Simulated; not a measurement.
**NaO+ (triplet): the correlation ladder at distance O1–Na2 = 4.001 Å, cc-pVDZ**

How much of the correlation energy of NaO+ (triplet) does each wave-function method recover here?

Method: cc-pVDZ, core rule «outside noble gas», up to 6 orbitals frozen; program: unnamed code, Gaussian basis.

To be run: UHF; CCSD(T) on ROHF; CCSD(T) on UHF; BCCD(T) on ROHF; CISD as a restricted active space (open shells left free, so some higher excitations enter); CCSDT(Q) on ROHF; CCSDT(Q) on UHF; CASSCF and MRCISD+Q, 4 electrons in 4 orbitals; CASSCF and NEVPT2, 4 electrons in 4 orbitals; Full CI.

79 further runs of the same task are left out: 65 for a known fault of the program, 11 that didn't finish, 3 set aside as unsound or not needed. Runs told in other sessions of the task aren't counted.

### 1 The geometry

The geometry derives from a PBE0/def2-TZVP stationary point (not a proven minimum). One bond is set to the value named and the two fragments are kept rigid.

2 atoms, charge 1, spin multiplicity 3.

Atoms are counted from 1 here; the program's logs count them from 0.

No contacts short enough for the rule that draws bonds.

In the tables R marks a restricted open-shell determinant and U an unrestricted one; 'pair' is the active space of 4 electrons in 4 orbitals; energies count from the table's Hartree-Fock row.

### 2 UHF

Contents of in.yaml:

```yaml
crystal:
  periodic: [false, false, false]
  atoms:
    - {symbol: O, position_ang: [0.000000, 0.000000, 0.000000]}
    - {symbol: Na, position_ang: [0.000000, 0.000000, 4.001000]}
basis:
  gaussian: {orbitals: cc-pVDZ}
total_charge: 1
magnetization: {spin_polarized: true, initial_magnetization: 2}
hamiltonian: {xc: hf}
output: {orbitals: {seedname: orbitals}}
```

Command:

```bash
dft run in.yaml --threads 1 --pin off --events-out ev --progress --plain --max-ram 2393MiB
```

What it wrote:

```text
Functional definition: HF
  name "HF"
  cite "Fock, Z. Phys. 61, 126 (1930) doi:10.1007/BF01340294"
  parent pbe
  exchange = exact_x
  correlation = 0
294 factors; integrals over basis functions are off by at most 8.6e-4 eV
mean field evaluation 1: about -6433.1184 eV, gradient 2.0e1 eV
mean field evaluation 2: about -6433.1194 eV, gradient 2.0e1 eV
mean field evaluation 4: about -6434.6154 eV, gradient 5.4e-1 eV
mean field evaluation 8: about -6434.6170 eV, gradient 2.3e-4 eV
mean field evaluation 16: about -6434.5538 eV, gradient 1.1e0 eV
mean field evaluation 32: about -6434.5436 eV, gradient 2.4e-1 eV
mean field -6434.61700643 eV, -236.4678134462 hartree, gradient 7.4e-6 eV, S^2 2.005767; 3 other end points of the search recorded, 0 dependent functions left out
reference -6434.61700643 eV, -236.4678134462 hartree; 10, 8 occupied and 22, 24 virtual orbitals, 294 factors
Total energy: -6434.61700643 eV, -236.4678134462 hartree
```

Run time: 0.27 s. Hardware: 1 thread of Intel Xeon at 2.60GHz, shared host.

From the report: ⟨S²⟩ of the determinant 2.006 (pure triplet: 2.00).

### 3 CCSD(T) on ROHF

Contents of in.yaml:

```yaml
crystal:
  periodic: [false, false, false]
  atoms:
    - {symbol: O, position_ang: [0.000000, 0.000000, 0.000000]}
    - {symbol: Na, position_ang: [0.000000, 0.000000, 4.001000]}
basis:
  gaussian: {orbitals: cc-pVDZ}
total_charge: 1
magnetization: {spin_polarized: false, initial_magnetization: 2}
correlation: {method: ccsd_t, electrons: outside_noble_gas}
```

Same command.

What it wrote, shortened:

```text
Functional definition: HF
  name "HF"
  cite "Fock, Z. Phys. 61, 126 (1930) doi:10.1007/BF01340294"
  parent pbe
[...]
294 factors; integrals over basis functions are off by at most 8.6e-4 eV
[...]
mean field -6434.48283036 eV, -236.4628825667 hartree, gradient 7.3e-7 eV, S^2 2.000000; 7 other end points of the search recorded, 0 dependent functions left out
[...]
determinant -6434.48283036 eV, -236.4628825667 hartree, with singles and doubles -6437.80278937 eV, -236.5848888100 hartree
determinant -6434.37010879 eV, -236.4587401254 hartree, with singles and doubles -6437.67531294 eV, -236.5802041374 hartree
determinant -6434.48283036 eV, -236.4628825667 hartree, with singles and doubles -6437.82465467 eV, -236.5856923449 hartree
determinant -6434.37010879 eV, -236.4587401254 hartree, with singles and doubles -6437.69293222 eV, -236.5808516342 hartree
6 core orbitals not correlated: weight in the atoms' cores, before any rotation towards them, 1.000 or more for the frozen orbitals, at most 0.000 for the correlated occupied ones
reference -6434.48283036 eV, -236.4628825667 hartree; 4, 2 occupied and 22, 24 virtual orbitals, 294 factors
second order -2.82996275 eV of doubles, -0.09492579 eV of singles
cycle   1  -3.34182396 eV  change    3.5e-7 eV  update   2.4e-6
perturbative correction -0.02335671 eV, -0.0008583434 hartree
Total energy: -6437.84801104 eV, -236.5865506755 hartree
```

Wall time 0.99 s (1 thread of Intel Xeon at 2.60GHz, shared host).

From the report: correlation -3.3652 eV; T1 0.014; largest double amplitude 0.05.

### 4 CCSD(T) on UHF

Changes to in.yaml since step 3:

```diff
@@ -8,3 +8,3 @@
 total_charge: 1
-magnetization: {spin_polarized: false, initial_magnetization: 2}
+magnetization: {spin_polarized: true, initial_magnetization: 2}
 correlation: {method: ccsd_t, electrons: outside_noble_gas}
```

Same command.

What it wrote, shortened:

```text
Functional definition: HF
  name "HF"
  cite "Fock, Z. Phys. 61, 126 (1930) doi:10.1007/BF01340294"
  parent pbe
[...]
294 factors; integrals over basis functions are off by at most 8.6e-4 eV
[...]
mean field -6434.61700643 eV, -236.4678134462 hartree, gradient 1.7e-6 eV, S^2 2.005767; 5 other end points of the search recorded, 0 dependent functions left out
determinant -6434.61700643 eV, -236.4678134462 hartree, with singles and doubles -6437.80676052 eV, -236.5850347470 hartree
determinant -6434.49798008 eV, -236.4634393086 hartree, with singles and doubles -6437.67720759 eV, -236.5802737645 hartree
determinant -6434.61700643 eV, -236.4678134462 hartree, with singles and doubles -6437.82690987 eV, -236.5857752221 hartree
determinant -6434.49798008 eV, -236.4634393086 hartree, with singles and doubles -6437.69515770 eV, -236.5809334191 hartree
6 core orbitals not correlated: weight in the atoms' cores, before any rotation towards them, 1.000 or more for the frozen orbitals, at most 0.000 for the correlated occupied ones
reference -6434.61700643 eV, -236.4678134462 hartree; 4, 2 occupied and 22, 24 virtual orbitals, 294 factors
second order -2.79514344 eV of doubles, -0.00000000 eV of singles
cycle   1  -3.20990267 eV  change    7.8e-7 eV  update   2.7e-6
perturbative correction -0.02272358 eV, -0.0008350763 hartree
Total energy: -6437.84963268 eV, -236.5866102698 hartree
```

Wall time 0.94 s (1 thread of Intel Xeon at 2.60GHz, shared host).

From the report: ⟨S²⟩ of the determinant 2.006 (pure triplet: 2.00); correlation -3.2326 eV; T1 0.006; largest double amplitude 0.05.

### 5 BCCD(T) on ROHF

Changes to in.yaml since step 4:

```diff
@@ -8,3 +8,3 @@
 total_charge: 1
-magnetization: {spin_polarized: true, initial_magnetization: 2}
-correlation: {method: ccsd_t, electrons: outside_noble_gas}
+magnetization: {spin_polarized: false, initial_magnetization: 2}
+correlation: {method: bccd_t, electrons: outside_noble_gas}
```

Launched as before.

What it wrote, shortened:

```text
Functional definition: HF
  name "HF"
  cite "Fock, Z. Phys. 61, 126 (1930) doi:10.1007/BF01340294"
  parent pbe
[...]
294 factors; integrals over basis functions are off by at most 8.6e-4 eV
[...]
mean field -6434.48283036 eV, -236.4628825667 hartree, gradient 7.3e-7 eV, S^2 2.000000; 7 other end points of the search recorded, 0 dependent functions left out
[...]
determinant -6434.48283036 eV, -236.4628825667 hartree, with singles and doubles -6437.80278937 eV, -236.5848888100 hartree
determinant -6434.37010879 eV, -236.4587401254 hartree, with singles and doubles -6437.67531294 eV, -236.5802041374 hartree
determinant -6434.48283036 eV, -236.4628825667 hartree, with singles and doubles -6437.82465467 eV, -236.5856923449 hartree
determinant -6434.37010879 eV, -236.4587401254 hartree, with singles and doubles -6437.69293222 eV, -236.5808516342 hartree
6 core orbitals not correlated: weight in the atoms' cores, before any rotation towards them, 1.000 or more for the frozen orbitals, at most 0.000 for the correlated occupied ones
reference -6434.48283036 eV, -236.4628825667 hartree; 4, 2 occupied and 22, 24 virtual orbitals, 294 factors
second order -2.82996275 eV of doubles, -0.09492579 eV of singles
cycle   1  -3.34207644 eV  change   -2.5e-4 eV  update   2.0e-3
[...]
cycle   7  -3.34137451 eV  change    2.0e-6 eV  update   5.1e-6
perturbative correction -0.02388231 eV, -0.0008776586 hartree
Total energy: -6437.84808718 eV, -236.5865534736 hartree
```

Wall time 1.1 s (1 thread of Intel Xeon at 2.60GHz, shared host).

From the report: correlation -3.3653 eV; largest double amplitude 0.05.

### 6 CISD as a restricted active space (open shells left free, so some higher excitations enter)

Changes to in.yaml since step 5:

```diff
@@ -9,2 +9,2 @@
 magnetization: {spin_polarized: false, initial_magnetization: 2}
-correlation: {method: bccd_t, electrons: outside_noble_gas}
+correlation: {active_space: {ras: {orbitals: [2, 2, 22], electrons: 6, max_holes: 2, max_particles: 2}, fixed_orbitals: true}}
```

Same command.

What it wrote:

```text
Functional definition: HF
  name "HF"
  cite "Fock, Z. Phys. 61, 126 (1930) doi:10.1007/BF01340294"
  parent pbe
  exchange = exact_x
  correlation = 0
294 factors; integrals over basis functions are off by at most 8.6e-4 eV
mean field evaluation 1: about -6433.2776 eV, gradient 2.4e1 eV
mean field evaluation 2: about -6433.2781 eV, gradient 2.4e1 eV
mean field evaluation 4: about -6434.4722 eV, gradient 1.3e0 eV
mean field evaluation 8: about -6434.4828 eV, gradient 2.1e-4 eV
mean field evaluation 16: about -6434.3701 eV, gradient 4.4e-5 eV
mean field evaluation 32: about -6434.4468 eV, gradient 2.2e-1 eV
mean field -6434.48283036 eV, -236.4628825667 hartree, gradient 7.3e-7 eV, S^2 2.000000; 7 other end points of the search recorded, 0 dependent functions left out
reference -6434.48283036 eV, -236.4628825667 hartree; 10, 8 occupied and 22, 24 virtual orbitals, 294 factors
state -6437.77347442 eV, -236.5838115052 hartree
Total energy: -6437.77347442 eV, -236.5838115052 hartree
```

Run time: 0.78 s. Hardware: 1 thread of Intel Xeon at 2.60GHz, shared host.

From the report: 5,020 determinants.

### 7 CCSDT(Q) on ROHF

Changes to in.yaml since step 6:

```diff
@@ -9,2 +9,2 @@
 magnetization: {spin_polarized: false, initial_magnetization: 2}
-correlation: {active_space: {ras: {orbitals: [2, 2, 22], electrons: 6, max_holes: 2, max_particles: 2}, fixed_orbitals: true}}
+correlation: {method: ccsdt_q, electrons: outside_noble_gas}
```

The command is unchanged.

What it wrote, shortened:

```text
Functional definition: HF
  name "HF"
  cite "Fock, Z. Phys. 61, 126 (1930) doi:10.1007/BF01340294"
  parent pbe
[...]
512 factors; integrals over basis functions are off by at most 8.5e-8 eV
[...]
mean field -6434.48282978 eV, -236.4628825453 hartree, gradient 6.4e-6 eV, S^2 2.000000; 9 other end points of the search recorded, 0 dependent functions left out
[...]
determinant -6434.48282978 eV, -236.4628825453 hartree, with singles and doubles -6437.80279496 eV, -236.5848890154 hartree
determinant -6434.37010932 eV, -236.4587401450 hartree, with singles and doubles -6437.67531653 eV, -236.5802042692 hartree
determinant -6434.48282978 eV, -236.4628825453 hartree, with singles and doubles -6437.82465933 eV, -236.5856925160 hartree
determinant -6434.37010932 eV, -236.4587401450 hartree, with singles and doubles -6437.69293502 eV, -236.5808517372 hartree
6 core orbitals not correlated: weight in the atoms' cores, before any rotation towards them, 1.000 or more for the frozen orbitals, at most 0.000 for the correlated occupied ones
reference -6434.48282978 eV, -236.4628825453 hartree; 4, 2 occupied and 22, 24 virtual orbitals, 512 factors
second order -2.82997239 eV of doubles, -0.09492562 eV of singles
cycle   1  -3.26229352 eV  change   -3.4e-1 eV  update   2.8e-2
[...]
cycle  21  -3.36901889 eV  change    2.9e-8 eV  update   5.6e-7
perturbative correction -0.00186256 eV, -0.0000684480 hartree
Total energy: -6437.85371123 eV, -236.5867601539 hartree
```

Run time: 3.8 s. Hardware: 1 thread of Intel Xeon at 2.60GHz, shared host.

From the report: correlation -3.3709 eV; T1 0.014; largest double amplitude 0.05.

(Part 1 of 2 ends here.)
